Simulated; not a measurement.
As2O3 in space group P2_1/c (No. 14; Pearson symbol mP20), the unnamed program at the LDA level (PAW), all energies at zero smearing, with the estimated change up to a 700 eV cutoff added, with one set of potentials and settings (totals compare only within such a set). Cell of 20 atoms (8 As, 12 O): -44846.062 eV.

```json
[
 {"element": "As", "reference phase": "R-3m, 2 atoms in the cell", "E (eV/atom)": "-4773.6736"},
 {"element": "O", "reference phase": "C2/m, 4 atoms in the cell, spin-polarised", "E (eV/atom)": "-552.6518"}
]
```

Formation energy per atom, worked out: (-44846.062 − 8×(-4773.6736) − 12×(-552.6518))/20 = -1.243 eV/atom (-120 kJ per mol of atoms), at 0 K, without zero-point energy or fitted corrections.

Measured, for comparison: ΔH_f (eV/atom) -1.38 [room temperature; 298 K; phase assumed; as given in Amanda Wang, Ryan Kingsbury, Matthew McDermott et al., Scientific Reports (2021), doi:10.1038/s41598-021-94550-5] against -1.24. The calculation is for a static lattice.

The workflow started from a Materials Project entry (that database holds measured and hypothetical structures alike); the Crystallography Open Database files this formula in space group No. 14, but the cells were not matched. Its standing as an ambient phase is unchecked. The cell was relaxed with LDA under the symmetry of its start; phonons on a q-mesh show no instability. The volume lies over 15 % below that of the usual cell of this phase: another minimum, or an error of the functional. A crystal of weakly bound layers computed without a dispersion correction: the cell and the soft elastic constants depend strongly on that. The references are the lowest solids computed at this level, not always the standard phases (solids in place of the gases).

Potentials: the later of the program's two PAW sets.
